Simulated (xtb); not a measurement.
xtb input (GFN2-xTB):

```bash
xtb mol.xyz --gfn 2 --ohess tight --chrg 0 --uhf 0
```
mol.xyz:
```
4

Al    -0.01235910     0.03360299    -0.00156256
H      0.65159106    -0.44666663     1.36922347
H     -0.35121458     1.50251521    -0.25410624
H     -0.36312315    -1.09011571    -1.04240737
```

Output:

```
           -------------------------------------------------
          |                Calculation Setup                |
           -------------------------------------------------

           -------------------------------------------------
          |                 G F N 2 - x T B                 |
           -------------------------------------------------

        Reference                      10.1021/acs.jctc.8b01176
      * Hamiltonian:
        H0-scaling (s, p, d)           1.850000    2.230000    2.230000
        zeta-weighting                 0.500000
      * Dispersion:
        s8                             2.700000
        a1                             0.520000
        a2                             5.000000
        s9                             5.000000
      * Repulsion:
        kExp                           1.500000    1.000000
        rExp                           1.000000
      * Coulomb:
        alpha                          2.000000
        third order                    shell-resolved
        anisotropic                    true
        a3                             3.000000
        a5                             4.000000
        cn-shift                       1.200000
        cn-exp                         4.000000
        max-rad                        5.000000

          ...................................................
          :                      SETUP                      :
          :.................................................:
          :  # basis functions                  13          :
          :  # atomic orbitals                  12          :
          :  # shells                            6          :
          :  # electrons                         6          :
          :  max. iterations                   250          :
          :  Hamiltonian                  GFN2-xTB          :
          :  restarted?                      false          :
          :  GBSA solvation                  false          :
          :  PC potential                    false          :
          :  electronic temp.          300.0000000     K    :
          :  accuracy                    1.0000000          :
          :  -> integral cutoff          0.2500000E+02      :
          :  -> integral neglect         0.1000000E-07      :
          :  -> SCF convergence          0.1000000E-05 Eh   :
          :  -> wf. convergence          0.1000000E-03 e    :
          :  Broyden damping             0.4000000          :
          :  net charge                          0          :
          :  unpaired electrons                  0          :
          ...................................................

 iter      E             dE          RMSdq      gap      omega  full diag
   1     -2.5305141 -0.253051E+01  0.289E+01    5.62       0.0  T
   2     -2.5937420 -0.632279E-01  0.200E+01    4.92       1.0  T
   3     -2.5746650  0.190770E-01  0.476E+00    4.41       1.0  T
   4     -2.6000918 -0.254268E-01  0.303E+00    5.33       1.0  T
   5     -2.6038948 -0.380300E-02  0.409E-01    5.04       1.0  T
   6     -2.6041127 -0.217925E-03  0.616E-02    5.10       1.0  T
[...]
Molecule has the following symmetry elements: (C3) 3*(C2) (S3) 4*(sigma)
It seems to be the D3h point group
molecular quadrupole (traceless):
                xx          xy          yy          xz          yz          zz
 q only:        1.361       0.311      -0.899      -1.053      -0.141      -0.461
  q+dip:        0.723       0.164      -0.477      -0.558      -0.077      -0.245
   full:        4.738       1.082      -3.133      -3.664      -0.489      -1.605

           -------------------------------------------------
          |                Geometry Summary                 |
           -------------------------------------------------

      molecular mass/u    :       30.0053608
   center of mass at/Å    :       -0.0180856       0.0003597       0.0179039
  moments of inertia/u·Å² :        0.3642749E+01   0.3650189E+01   0.7292933E+01
rotational constants/cm⁻¹ :        0.4627722E+01   0.4618290E+01   0.2311502E+01

 * 3 selected distances

     #   Z          #   Z                                           value/Å
     1  13 Al       2   1 H                                       1.5530947
     1  13 Al       3   1 H                                       1.5527840 (min)
     1  13 Al       4   1 H                                       1.5531387 (max)

 * 1 distinct bonds (by element types)

   Z      Z             #   av. dist./Å        max./Å        min./Å
   1 H   13 Al          3     1.5530058     1.5531387     1.5527840

           -------------------------------------------------
          |               Frequency Printout                |
           -------------------------------------------------
 projected vibrational frequencies (cm⁻¹)
eigval :       -0.00    -0.00    -0.00     0.00     0.00     0.00
eigval :      764.79   765.68   767.32  1733.79  1762.51  1763.90
 reduced masses (amu)
   1:  5.17   2: 23.21   3: 16.73   4: 23.37   5:  3.94   6:  3.69   7:  2.22   8:  2.21
   9:  3.63  10:  1.01  11:  2.42  12:  2.42
 IR intensities (km·mol⁻¹)
   1:  0.00   2:  0.00   3:  0.00   4:  0.00   5:  0.00   6:  0.00   7:226.11   8:226.65
   9:227.36  10:  0.23  11:390.41  12:390.99
 Raman intensities (Ä⁴*amu⁻¹)
   1:  0.00   2:  0.00   3:  0.00   4:  0.00   5:  0.00   6:  0.00   7:  0.00   8:  0.00
   9:  0.00  10:  0.00  11:  0.00  12:  0.00
 output can be read by thermo (or use thermo option).
 writing <g98.out> molden fake output.
 recommended (thermochemical) frequency scaling factor: 1.0
           -------------------------------------------------
          |             Thermodynamic Functions             |
           -------------------------------------------------

d3h symmetry found (for desy threshold:  0.10E+00) used in thermo

          ...................................................
          :                      SETUP                      :
          :.................................................:
          :  # frequencies                           6      :
          :  # imaginary freq.                       0      :
          :  linear?                             false      :
          :  only rotor calc.                    false      :
          :  symmetry                              d3h      :
          :  rotational number                       6      :
          :  scaling factor                  1.0000000      :
          :  rotor cutoff                   50.0000000 cm⁻¹ :
          :  imag. cutoff                  -20.0000000 cm⁻¹ :
          :.................................................:

    mode    ω/cm⁻¹     T·S(HO)/kcal·mol⁻¹    T·S(FR)/kcal·mol⁻¹   T·S(vib)
   ------------------------------------------------------------------------
   ------------------------------------------------------------------------

   temp. (K)  partition function   enthalpy   heat capacity  entropy
                                   cal/mol     cal/K/mol   cal/K/mol   J/K/mol
 298.15  VIB   1.08                  170.397      2.216      0.723
         ROT   125.                  888.752      2.981     12.582
         INT   135.                 1059.149      5.197     13.305
         TR   0.159E+27             1481.254      4.968     36.113
         TOT                        2540.4031    10.1651    49.4180   206.7648
Note: The following floating-point exceptions are signalling: IEEE_DENORMAL
normal termination of xtb

       T/K    H(0)-H(T)+PV         H(T)/Eh          T*S/Eh         G(T)/Eh
   ------------------------------------------------------------------------
    298.15    0.404839E-02    0.212668E-01    0.234801E-01   -0.221332E-02
   ------------------------------------------------------------------------

         :::::::::::::::::::::::::::::::::::::::::::::::::::::
         ::                  THERMODYNAMIC                  ::
         :::::::::::::::::::::::::::::::::::::::::::::::::::::
         :: total free energy          -2.590034156118 Eh   ::
         ::.................................................::
         :: total energy               -2.587820837276 Eh   ::
         :: zero point energy           0.017218365027 Eh   ::
         :: G(RRHO) w/o ZPVE           -0.019431683869 Eh   ::
         :: G(RRHO) contrib.           -0.002213318842 Eh   ::
         :::::::::::::::::::::::::::::::::::::::::::::::::::::

optimized geometry written to: xtbopt.xyz

           -------------------------------------------------
          | TOTAL ENERGY               -2.587820837276 Eh   |
          | TOTAL ENTHALPY             -2.566554082283 Eh   |
          | TOTAL FREE ENERGY          -2.590034156118 Eh   |
          | GRADIENT NORM               0.000226818658 Eh/α |
          | HOMO-LUMO GAP               5.316484302729 eV   |
           -------------------------------------------------

------------------------------------------------------------------------
------------------------------------------------------------------------
 total:
 SCF:
 ANC optimizer:
 analytical hessian:
```
